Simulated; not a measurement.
# BH₃SSi: single points with varied inputs

Aim: run BH₃SSi under a spread of inputs, and see what each costs and gives.

Program: an electronic-structure code, Gaussian basis. Level of theory: the settings change from run to run. These are calculated values, not measurements.

1 further run of the same task is left out (it didn't finish).

## Step 1: The geometry

The structure was relaxed beforehand with PBE0-D4 in a triple-zeta def2 set.

6 atoms, charge 0, spin multiplicity 1.

Atoms are counted from 1 here; the program's logs count them from 0.

Bond lengths: B1–Si2 1.933 Å, B1–S3 1.764 Å, B1–H4 1.184 Å, Si2–S3 2.169 Å, Si2–H5 1.481 Å, Si2–H6 1.481 Å. Angles: Si2–B1–S3 71.7°, Si2–B1–H4 155.2°, S3–B1–H4 133.2°, B1–Si2–S3 50.6°, B1–Si2–H5 123.9°, B1–Si2–H6 123.9°, S3–Si2–H5 114.0°, S3–Si2–H6 114.0°, H5–Si2–H6 111.7°, B1–S3–Si2 57.8°.

## Step 2: PBE-QIDH/6-31G

This run has atoms shaken by 0.03 Å, the search for lower states set to light.

in.yaml

```yaml
crystal:
  periodic: [false, false, false]
  atoms:
    - {symbol: B, position_ang: [-0.780537, -0.846557, -0.314734]}
    - {symbol: Si, position_ang: [0.331899, 0.729805, 0.118593]}
    - {symbol: S, position_ang: [0.821216, -1.417802, 0.235422]}
    - {symbol: H, position_ang: [-1.741362, -1.404105, -0.692165]}
    - {symbol: H, position_ang: [1.185175, 1.504037, -0.861801]}
    - {symbol: H, position_ang: [0.264923, 1.438178, 1.460250]}
basis:
  gaussian: {orbitals: 6-31G}
hamiltonian: {xc: {name: PBE-QIDH}}
scf: {lower_state_search: light}
output: {forces: true}
```

Started as:

```bash
> dft run in.yaml --threads 2 --pin off --events-out ev --progress --plain --max-ram 4352MiB
```

Standard output:

```text
Functional definition: PBE-QIDH
  name "PBE-QIDH"
  cite "Brémond, Sancho-García, Pérez-Jiménez & Adamo, J. Chem. Phys. 141, 031101 (2014) doi:10.1063/1.4890314"
  cite "Perdew, Burke & Ernzerhof, Phys. Rev. Lett. 77, 3865 (1996) doi:10.1103/PhysRevLett.77.3865"
  parameter a = 3^(-1/3)
  parameter c = 1/3
  exchange = (1 - a)*pbe_x + a*exact_x
  correlation = (1 - c)*pbe_c + c*(mp2_os + mp2_ss)
502 factors; integrals over basis functions are off by at most 2.3e-4 eV
mean field evaluation 1: about -19417.1244 eV, gradient 1.1e1 eV
mean field evaluation 2: about -19417.1253 eV, gradient 1.1e1 eV
mean field evaluation 4: about -19417.6835 eV, gradient 1.6e0 eV
mean field evaluation 8: about -19417.6947 eV, gradient 1.6e-2 eV
mean field evaluation 16: about -19417.6947 eV, gradient 6.6e-6 eV
mean field -19417.69472281 eV, -713.5871192770 hartree, gradient 6.6e-6 eV, S^2 0.000000; 0 other end points of the search recorded, 0 dependent functions left out
11 core orbitals not correlated: weight in the atoms' cores, before any rotation towards them, 1.000 or more for the frozen orbitals, at most 0.000 for the correlated occupied ones
reference -19417.69473267 eV, -713.5871196396 hartree; 8, 8 occupied and 22, 22 virtual orbitals, 502 factors
second order -5.26273187 eV of doubles, -0.00000000 eV of singles
the calculation of the forces begins
Total energy: -19419.44897663 eV, -713.6515869159 hartree
Atom 0 at    -0.780537    -0.846557    -0.314734 Å, force    -0.275286     0.248806    -0.233846 eV/Å
Atom 1 at     0.331899     0.729805     0.118593 Å, force    -0.300214     1.869238     0.096575 eV/Å
Atom 2 at     0.821216    -1.417802     0.235422 Å, force     0.890286    -1.619440     0.338851 eV/Å
Atom 3 at    -1.741362    -1.404105    -0.692165 Å, force    -0.116082     0.053748    -0.008130 eV/Å
Atom 4 at     1.185175     1.504037    -0.861801 Å, force    -0.248051    -0.264902     0.185875 eV/Å
Atom 5 at     0.264923     1.438178     1.460250 Å, force     0.049347    -0.287450    -0.379326 eV/Å
Dipole moment:    -0.124929     0.312907    -0.043416 e Å
```

Run time: 1.6 s. Hardware: 2 threads of Arm Neoverse V1, shared host.

Largest force 1.896 eV/Å, dipole 1.63 D.

## Step 3: B3LYP/aug-cc-pVDZ

This run has charge +1, multiplicity 2, restricted open-shell orbitals, finite nuclei, D3(BJ) dispersion, relativity set to scalar, high accuracy.

in.yaml

```yaml
crystal:
  periodic: [false, false, false]
  atoms:
    - {symbol: B, position_ang: [-0.761218, -0.831486, -0.318604]}
    - {symbol: Si, position_ang: [0.320371, 0.707009, 0.126624]}
    - {symbol: S, position_ang: [0.800993, -1.403028, 0.269460]}
    - {symbol: H, position_ang: [-1.734393, -1.385934, -0.702873]}
    - {symbol: H, position_ang: [1.147189, 1.447200, -0.854684]}
    - {symbol: H, position_ang: [0.269157, 1.402138, 1.433776]}
basis:
  gaussian: {orbitals: aug-cc-pVDZ, nuclear_model: gaussian}
total_charge: 1
magnetization: {spin_polarized: false, initial_magnetization: 1}
hamiltonian: {xc: {name: B3LYP}, dispersion: d3bj, pseudopotentials: {relativity: scalar}}
accuracy: high
```

The command is unchanged.

Standard output:

```text
Functional definition: B3LYP
  name "B3LYP"
  cite "Stephens, Devlin, Chabalowski & Frisch, J. Phys. Chem. 98, 11623 (1994) doi:10.1021/j100096a001"
  cite "Becke, Phys. Rev. A 38, 3098 (1988) doi:10.1103/PhysRevA.38.3098"
  cite "Lee, Yang & Parr, Phys. Rev. B 37, 785 (1988) doi:10.1103/PhysRevB.37.785"
  cite "Vosko, Wilk & Nusair, Can. J. Phys. 58, 1200 (1980) doi:10.1139/p80-159"
  parameter a0 = 0.2
  parameter ax = 0.72
  parameter ac = 0.81
  exchange = (1 - a0 - ax)*slater_x + ax*b88_x + a0*exact_x
  correlation = (1 - ac)*vwn_rpa_c + ac*lyp_c
2038 factors; integrals over basis functions are off by at most 3.7e-9 eV
mean field evaluation 1: about -19467.2028 eV, gradient 3.1e1 eV
mean field evaluation 2: about -19467.3426 eV, gradient 3.1e1 eV
mean field evaluation 4: about -19470.0812 eV, gradient 1.4e1 eV
mean field evaluation 8: about -19470.7855 eV, gradient 4.3e-1 eV
mean field evaluation 16: about -19470.7865 eV, gradient 5.0e-4 eV
mean field -19470.78649777 eV, -715.5382060201 hartree, gradient 4.5e-8 eV, S^2 0.750000; 2 other end points of the search recorded, 0 dependent functions left out
reference -19470.78655603 eV, -715.5382081610 hartree; 19, 18 occupied and 85, 86 virtual orbitals, 2038 factors
Total energy: -19471.03335571 eV, -715.5472778821 hartree
Relativity: scalar
```

Wall time 11 s (2 threads of Arm Neoverse V1, shared host).

## Step 4: RPBE/def2-mTZVP

Set apart from the defaults: unrestricted orbitals, finite nuclei, D4 dispersion.

in.yaml: that of step 3 with these lines changed.

```diff
@@ -10,6 +10,5 @@
 basis:
-  gaussian: {orbitals: aug-cc-pVDZ, nuclear_model: gaussian}
-total_charge: 1
-magnetization: {spin_polarized: false, initial_magnetization: 1}
-hamiltonian: {xc: {name: B3LYP}, dispersion: d3bj, pseudopotentials: {relativity: scalar}}
-accuracy: high
+  gaussian: {orbitals: def2-mTZVP, nuclear_model: gaussian}
+magnetization: {spin_polarized: true, initial_magnetization: 0}
+hamiltonian: {xc: {name: RPBE}, dispersion: d4}
+output: {forces: true}
```

Same command.

Standard output:

```text
Functional definition: RPBE
  name "RPBE"
  cite "Hammer, Hansen & Nørskov, Phys. Rev. B 59, 7413 (1999) doi:10.1103/PhysRevB.59.7413"
  cite "Perdew, Burke & Ernzerhof, Phys. Rev. Lett. 77, 3865 (1996) doi:10.1103/PhysRevLett.77.3865"
  parameter kappa = 0.804
  parameter beta = 0.06672455060314922
  exchange = rpbe_x(kappa = kappa, mu = beta*pi^2/3)
  correlation = pbe_c(beta = beta)
746 factors; their error is unknown
mean field evaluation 1: about -19432.8942 eV, gradient 2.5e1 eV
mean field evaluation 2: about -19425.3571 eV, gradient 3.9e1 eV
mean field evaluation 4: about -19436.8746 eV, gradient 3.6e0 eV
mean field evaluation 8: about -19436.9593 eV, gradient 3.8e-2 eV
mean field evaluation 16: about -19436.9364 eV, gradient 5.3e-5 eV
mean field -19436.93640335 eV, -714.2942379943 hartree, gradient 5.3e-5 eV, S^2 0.000000; 0 other end points of the search recorded, 0 dependent functions left out
the calculation of the forces begins
reference -19436.93644283 eV, -714.2942394452 hartree; 19, 19 occupied and 53, 53 virtual orbitals, 746 factors
Total energy: -19437.38724993 eV, -714.3108063008 hartree
Atom 0 at    -0.761218    -0.831486    -0.318604 Å, force    -0.405567     0.030135    -0.155097 eV/Å
Atom 1 at     0.320371     0.707009     0.126624 Å, force    -0.177990     0.527482    -0.057872 eV/Å
Atom 2 at     0.800993    -1.403028     0.269460 Å, force     0.539511    -0.697835     0.193292 eV/Å
Atom 3 at    -1.734393    -1.385934    -0.702873 Å, force    -0.120080    -0.068902    -0.047412 eV/Å
Atom 4 at     1.147189     1.447200    -0.854684 Å, force     0.149994     0.108044    -0.143635 eV/Å
Atom 5 at     0.269157     1.402138     1.433776 Å, force     0.014133     0.101076     0.210724 eV/Å
Dipole moment:    -0.011186     0.173363    -0.000883 e Å
```

Wall time 1.6 s (2 threads of Arm Neoverse V1, shared host).

Largest force 0.903 eV/Å, dipole 0.83 D, ⟨S²⟩ 0.000.

## Step 5: PBE-QIDH/aug-cc-pVTZ

Set apart from the defaults: charge +1, multiplicity 2.

in.yaml: that of step 4 with these lines changed.

```diff
@@ -10,5 +10,5 @@
 basis:
-  gaussian: {orbitals: def2-mTZVP, nuclear_model: gaussian}
-magnetization: {spin_polarized: true, initial_magnetization: 0}
-hamiltonian: {xc: {name: RPBE}, dispersion: d4}
-output: {forces: true}
+  gaussian: {orbitals: aug-cc-pVTZ}
+total_charge: 1
+magnetization: {spin_polarized: true, initial_magnetization: 1}
+hamiltonian: {xc: {name: PBE-QIDH}}
```

The command is unchanged.

Standard output:

```text
Functional definition: PBE-QIDH
  name "PBE-QIDH"
  cite "Brémond, Sancho-García, Pérez-Jiménez & Adamo, J. Chem. Phys. 141, 031101 (2014) doi:10.1063/1.4890314"
  cite "Perdew, Burke & Ernzerhof, Phys. Rev. Lett. 77, 3865 (1996) doi:10.1103/PhysRevLett.77.3865"
  parameter a = 3^(-1/3)
  parameter c = 1/3
  exchange = (1 - a)*pbe_x + a*exact_x
  correlation = (1 - c)*pbe_c + c*(mp2_os + mp2_ss)
1208 factors; integrals over basis functions are off by at most 7.6e-4 eV
mean field evaluation 1: about -19411.1134 eV, gradient 1.6e1 eV
mean field evaluation 2: about -19411.3442 eV, gradient 1.6e1 eV
mean field evaluation 4: about -19412.9354 eV, gradient 1.3e0 eV
mean field evaluation 8: about -19412.9619 eV, gradient 9.7e-2 eV
mean field evaluation 16: about -19412.9623 eV, gradient 2.2e-3 eV
mean field evaluation 32: about -19412.9264 eV, gradient 1.8e0 eV
mean field -19412.96226395 eV, -713.4132046218 hartree, gradient 5.5e-6 eV, S^2 0.762870; 2 other end points of the search recorded, 0 dependent functions left out
11 core orbitals not correlated: weight in the atoms' cores, before any rotation towards them, 1.000 or more for the frozen orbitals, at most 0.000 for the correlated occupied ones
reference -19412.96227507 eV, -713.4132050304 hartree; 8, 7 occupied and 196, 197 virtual orbitals, 1208 factors
second order -11.47327687 eV of doubles, -0.00000000 eV of singles
Total energy: -19416.78670069 eV, -713.5537500797 hartree
```

Run time: 15 s. Hardware: 2 threads of Arm Neoverse V1, shared host; peak memory 0.63 GiB.

⟨S²⟩ 0.763.

## Step 6: B3LYP5/def2-mTZVPP

Set apart from the defaults: atoms shaken by 0.15 Å, a point charge of 2.00 e beside it.

in.yaml

```yaml
crystal:
  periodic: [false, false, false]
  atoms:
    - {symbol: B, position_ang: [-0.465554, -0.492774, -0.432634]}
    - {symbol: Si, position_ang: [0.169997, 0.687911, 0.068954]}
    - {symbol: S, position_ang: [1.092068, -1.564161, 0.244772]}
    - {symbol: H, position_ang: [-1.878671, -1.603077, -0.801442]}
    - {symbol: H, position_ang: [1.292397, 1.497953, -0.865513]}
    - {symbol: H, position_ang: [0.354933, 1.546285, 1.436597]}
basis:
  gaussian: {orbitals: def2-mTZVPP, point_charges: [{charge: 2.00, position_ang: [4.365, 0.086, -0.834]}]}
hamiltonian: {xc: {name: B3LYP5}}
output: {forces: true}
```

Same command.

Standard output:

```text
Functional definition: B3LYP5
  name "B3LYP5"
  cite "Stephens, Devlin, Chabalowski & Frisch, J. Phys. Chem. 98, 11623 (1994) doi:10.1021/j100096a001"
  cite "Becke, Phys. Rev. A 38, 3098 (1988) doi:10.1103/PhysRevA.38.3098"
  cite "Lee, Yang & Parr, Phys. Rev. B 37, 785 (1988) doi:10.1103/PhysRevB.37.785"
  cite "Vosko, Wilk & Nusair, Can. J. Phys. 58, 1200 (1980) doi:10.1139/p80-159"
  parameter a0 = 0.2
  parameter ax = 0.72
  parameter ac = 0.81
  exchange = (1 - a0 - ax)*slater_x + ax*b88_x + a0*exact_x
  correlation = (1 - ac)*vwn5_c + ac*lyp_c
807 factors; integrals over basis functions are off by at most 1.1e-3 eV
mean field evaluation 1: about -19424.7278 eV, gradient 3.5e1 eV
mean field evaluation 2: about -19419.6389 eV, gradient 4.9e1 eV
mean field evaluation 4: about -19428.6564 eV, gradient 6.8e0 eV
mean field evaluation 8: about -19428.8319 eV, gradient 5.9e-2 eV
mean field evaluation 16: about -19428.8319 eV, gradient 2.3e-5 eV
mean field -19428.83194315 eV, -713.9964045754 hartree, gradient 2.3e-5 eV, S^2 0.000000; 0 other end points of the search recorded, 0 dependent functions left out
the calculation of the forces begins
reference -19428.83218024 eV, -713.9964132884 hartree; 19, 19 occupied and 69, 69 virtual orbitals, 807 factors
Total energy: -19428.83218024 eV, -713.9964132884 hartree
Atom 0 at    -0.465554    -0.492774    -0.432634 Å, force   -12.787521   -25.570636    -8.673920 eV/Å
Atom 1 at     0.169997     0.687911     0.068954 Å, force    14.333359    22.195326     9.752990 eV/Å
Atom 2 at     1.092068    -1.564161     0.244772 Å, force    -1.746762     3.060931    -1.313442 eV/Å
Atom 3 at    -1.878671    -1.603077    -0.801442 Å, force     3.056074     2.660874     0.733110 eV/Å
Atom 4 at     1.292397     1.497953    -0.865513 Å, force    -1.246078    -0.899349     0.824998 eV/Å
Atom 5 at     0.354933     1.546285     1.436597 Å, force    -0.670010    -1.114393    -1.588586 eV/Å
Dipole moment:    -1.026163     0.352261     0.164741 e Å
```

It took 1.6 s on 2 threads of Arm Neoverse V1, shared host.

Largest force 29.877 eV/Å, dipole 5.27 D.

## Step 7: r2SCAN50/6-31G

in.yaml

```yaml
crystal:
  periodic: [false, false, false]
  atoms:
    - {symbol: B, position_ang: [-0.761218, -0.831486, -0.318604]}
    - {symbol: Si, position_ang: [0.320371, 0.707009, 0.126624]}
    - {symbol: S, position_ang: [0.800993, -1.403028, 0.269460]}
    - {symbol: H, position_ang: [-1.734393, -1.385934, -0.702873]}
    - {symbol: H, position_ang: [1.147189, 1.447200, -0.854684]}
    - {symbol: H, position_ang: [0.269157, 1.402138, 1.433776]}
basis:
  gaussian: {orbitals: 6-31G}
hamiltonian: {xc: {name: r2SCAN50}}
output: {forces: true}
```

Launched as before.

Standard output:

```text
Functional definition: r2SCAN50
  name "r2SCAN50"
  cite "Bursch, Neugebauer, Ehlert & Grimme, J. Chem. Phys. 156, 134105 (2022) doi:10.1063/5.0086040"
  cite "Furness, Kaplan, Ning, Perdew & Sun, J. Phys. Chem. Lett. 11, 8208 (2020) doi:10.1021/acs.jpclett.0c02405"
  cite "Furness, Kaplan, Ning, Perdew & Sun, J. Phys. Chem. Lett. 11, 9248 (2020) doi:10.1021/acs.jpclett.0c03077"
  parent r2scan
  parameter a = 0.5
  parameter k0 = 0.174
  parameter k1 = 0.065
  parameter a1 = 4.9479
  exchange = (1 - a)*r2scan_x(k0 = k0, k1 = k1, a1 = a1) + a*exact_x
  correlation = r2scan_c
502 factors; integrals over basis functions are off by at most 2.4e-4 eV
mean field evaluation 1: about -19431.8868 eV, gradient 9.0e0 eV
mean field evaluation 2: about -19432.0486 eV, gradient 7.3e0 eV
mean field evaluation 4: about -19432.2314 eV, gradient 1.5e0 eV
mean field evaluation 8: about -19432.4375 eV, gradient 1.6e-2 eV
mean field -19432.43751240 eV, -714.1289068015 hartree, gradient 1.2e-5 eV, S^2 0.000000; 0 other end points of the search recorded, 0 dependent functions left out
the calculation of the forces begins
reference -19432.43751754 eV, -714.1289069904 hartree; 19, 19 occupied and 22, 22 virtual orbitals, 502 factors
Total energy: -19432.43751754 eV, -714.1289069904 hartree
Atom 0 at    -0.761218    -0.831486    -0.318604 Å, force    -1.322686    -0.293614    -0.513327 eV/Å
Atom 1 at     0.320371     0.707009     0.126624 Å, force    -0.129184     2.069640    -0.008779 eV/Å
Atom 2 at     0.800993    -1.403028     0.269460 Å, force     1.207596    -1.964398     0.424664 eV/Å
Atom 3 at    -1.734393    -1.385934    -0.702873 Å, force     0.277948     0.231521     0.111206 eV/Å
Atom 4 at     1.147189     1.447200    -0.854684 Å, force    -0.000913    -0.020758    -0.048532 eV/Å
Atom 5 at     0.269157     1.402138     1.433776 Å, force    -0.032760    -0.022392     0.034768 eV/Å
Dipole moment:    -0.138621     0.342426    -0.046442 e Å
```

It took 1.8 s on 2 threads of Arm Neoverse V1, shared host.

Largest force 2.345 eV/Å, dipole 1.79 D.

## Step 8: revPBE/ANO-RCC-VTZP

Options: D3(BJ) dispersion.

in.yaml: that of step 7 with these lines changed.

```diff
@@ -10,4 +10,3 @@
 basis:
-  gaussian: {orbitals: 6-31G}
-hamiltonian: {xc: {name: r2SCAN50}}
-output: {forces: true}
+  gaussian: {orbitals: ANO-RCC-VTZP}
+hamiltonian: {xc: {name: revPBE}, dispersion: d3bj}
```

The command is unchanged.

Standard output:

```text
Functional definition: revPBE
  name "revPBE"
  cite "Zhang & Yang, Phys. Rev. Lett. 80, 890 (1998) doi:10.1103/PhysRevLett.80.890"
  cite "Perdew, Burke & Ernzerhof, Phys. Rev. Lett. 77, 3865 (1996) doi:10.1103/PhysRevLett.77.3865"
  parameter kappa = 1.245
  parameter beta = 0.06672455060314922
  exchange = pbe_x(kappa = kappa, mu = beta*pi^2/3)
  correlation = pbe_c(beta = beta)
1118 factors; their error is unknown
mean field evaluation 1: about -19478.0721 eV, gradient 3.5e1 eV
mean field evaluation 2: about -19469.2980 eV, gradient 5.9e1 eV
mean field evaluation 4: about -19482.0772 eV, gradient 5.5e0 eV
mean field evaluation 8: about -19482.1288 eV, gradient 1.2e-1 eV
mean field -19482.12885179 eV, -715.9550298419 hartree, gradient 6.0e-5 eV, S^2 0.000000; 0 other end points of the search recorded, 0 dependent functions left out
reference -19482.12891675 eV, -715.9550322294 hartree; 19, 19 occupied and 121, 121 virtual orbitals, 1118 factors
Total energy: -19482.44016127 eV, -715.9664702543 hartree
Relativity: scalar
```

It took 2.8 s on 2 threads of Arm Neoverse V1, shared host.

## Step 9: SPW92/def2-SVPD

Options: multiplicity 3, high accuracy.

in.yaml: that of step 8 with these lines changed.

```diff
@@ -10,3 +10,5 @@
 basis:
-  gaussian: {orbitals: ANO-RCC-VTZP}
-hamiltonian: {xc: {name: revPBE}, dispersion: d3bj}
+  gaussian: {orbitals: def2-SVPD}
+magnetization: {spin_polarized: true, initial_magnetization: 2}
+hamiltonian: {xc: {name: SPW92}}
+accuracy: high
```

Same command.

Standard output:

```text
Functional definition: SPW92
  name "SPW92"
  cite "Dirac, Proc. Camb. Phil. Soc. 26, 376 (1930) doi:10.1017/S0305004100016108"
  cite "Slater, Phys. Rev. 81, 385 (1951) doi:10.1103/PhysRev.81.385"
  cite "Perdew & Wang, Phys. Rev. B 45, 13244 (1992) doi:10.1103/PhysRevB.45.13244"
  exchange = slater_x
  correlation = pw_c
1804 factors; integrals over basis functions are off by at most 4.0e-9 eV
mean field evaluation 1: about -19346.3363 eV, gradient 2.7e1 eV
mean field evaluation 2: about -19320.9689 eV, gradient 5.4e1 eV
mean field evaluation 4: about -19351.2603 eV, gradient 4.4e0 eV
mean field evaluation 8: about -19351.3921 eV, gradient 2.7e-1 eV
mean field evaluation 16: about -19351.3927 eV, gradient 4.2e-5 eV
mean field evaluation 32: about -19350.7131 eV, gradient 6.1e0 eV
mean field -19351.39268400 eV, -711.1505642918 hartree, gradient 4.9e-8 eV, S^2 2.003271; 5 other end points of the search recorded, 0 dependent functions left out
reference -19351.39268822 eV, -711.1505644471 hartree; 20, 18 occupied and 75, 77 virtual orbitals, 1804 factors
Total energy: -19351.39268822 eV, -711.1505644471 hartree
```

Run time: 4 s. Hardware: 2 threads of Arm Neoverse V1, shared host.

⟨S²⟩ 2.003.

## Step 10: r2SCANh/def2-TZVP

Set apart from the defaults: density fitting with cc-pVTZ-jkfit, a grid of angular degree 47, D4 dispersion, the search for lower states set to off.

in.yaml: that of step 9 with these lines changed.

```diff
@@ -10,5 +10,4 @@
 basis:
-  gaussian: {orbitals: def2-SVPD}
-magnetization: {spin_polarized: true, initial_magnetization: 2}
-hamiltonian: {xc: {name: SPW92}}
-accuracy: high
+  gaussian: {orbitals: def2-TZVP, fitting: {mean_field: cc-pVTZ-jkfit}, final_grid: {core_spheres: 20, valence_spheres: 16, degree: 47}}
+hamiltonian: {xc: {name: r2SCANh}, dispersion: d4}
+scf: {lower_state_search: off}
```

Same command.

Standard output:

```text
Functional definition: r2SCANh
  name "r2SCANh"
  cite "Bursch, Neugebauer, Ehlert & Grimme, J. Chem. Phys. 156, 134105 (2022) doi:10.1063/5.0086040"
  cite "Furness, Kaplan, Ning, Perdew & Sun, J. Phys. Chem. Lett. 11, 8208 (2020) doi:10.1021/acs.jpclett.0c02405"
  cite "Furness, Kaplan, Ning, Perdew & Sun, J. Phys. Chem. Lett. 11, 9248 (2020) doi:10.1021/acs.jpclett.0c03077"
  parent r2scan
  parameter a = 0.1
  parameter k0 = 0.174
  parameter k1 = 0.065
  parameter a1 = 4.9479
  exchange = (1 - a)*r2scan_x(k0 = k0, k1 = k1, a1 = a1) + a*exact_x
  correlation = r2scan_c
these checks for a lower state are left out or cut short: stability, starts, cluster_reference, orbital_swaps, neighbouring_geometries, increment
411 factors; integrals over basis functions are off by at most 3.1e-1 eV
mean field evaluation 1: about -19434.2028 eV, gradient 3.0e1 eV
mean field evaluation 2: about -19431.0067 eV, gradient 4.2e1 eV
mean field evaluation 4: about -19436.9139 eV, gradient 3.0e0 eV
mean field evaluation 8: about -19436.9378 eV, gradient 3.6e-2 eV
mean field -19436.93779562 eV, -714.2942891596 hartree, gradient 9.9e-6 eV, S^2 0.000000; 0 other end points of the search recorded, 0 dependent functions left out
reference -19436.93780639 eV, -714.2942895553 hartree; 19, 19 occupied and 104, 104 virtual orbitals, 411 factors
Total energy: -19436.96756457 eV, -714.2953831480 hartree
Checks for a lower state left out: stability, starts, cluster_reference, orbital_swaps, neighbouring_geometries, increment
```

It took 1.7 s on 2 threads of Arm Neoverse V1, shared host.

## Step 11: All runs side by side

```csv
level,charge,multiplicity,geometry,functions,energy (eV),time
PBE-QIDH/6-31G,0,1,shaken,41,-19419.449,1.6 s
B3LYP/aug-cc-pVDZ,1,2,relaxed,104,-19471.033,11 s
RPBE/def2-mTZVP,0,1,relaxed,72,-19437.387,1.6 s
PBE-QIDH/aug-cc-pVTZ,1,2,relaxed,215,-19416.787,15 s
B3LYP5/def2-mTZVPP,0,1,"shaken, point charge",88,-19428.832,1.6 s
r2SCAN50/6-31G,0,1,relaxed,41,-19432.438,1.8 s
revPBE/ANO-RCC-VTZP,0,1,relaxed,140,-19482.440,2.8 s
SPW92/def2-SVPD,0,3,relaxed,95,-19351.393,4 s
r2SCANh/def2-TZVP,0,1,relaxed,123,-19436.968,1.7 s
```

## Step 12: Results

| quantity | value |
| --- | --- |
| runs | 9 |
| quickest | B3LYP5/def2-mTZVPP, 1.6 s |
| slowest | PBE-QIDH/aug-cc-pVTZ, 15 s |
| spread of total energies, same state and geometry | 50.0 eV |
| dipole, same state and geometry | 0.83 to 1.79 D |

**Reading.** Run time spans a factor of 9, from B3LYP5/def2-mTZVPP to PBE-QIDH/aug-cc-pVTZ. The jobs differ in tasks and options as well as level. Total energies at one charge and spin differ by 50 eV between levels, so only differences within one level mean anything. Some of these runs are scalar-relativistic and others not, which shifts the totals of all-electron atoms past neon by eV; core potentials, where a basis has them, take the core out of the total altogether. At the PBE0-D4/def2-TZVP geometry and in the same state, runs without warnings or point charges leave forces up to 2.34 eV/Å (r2SCAN50/6-31G).
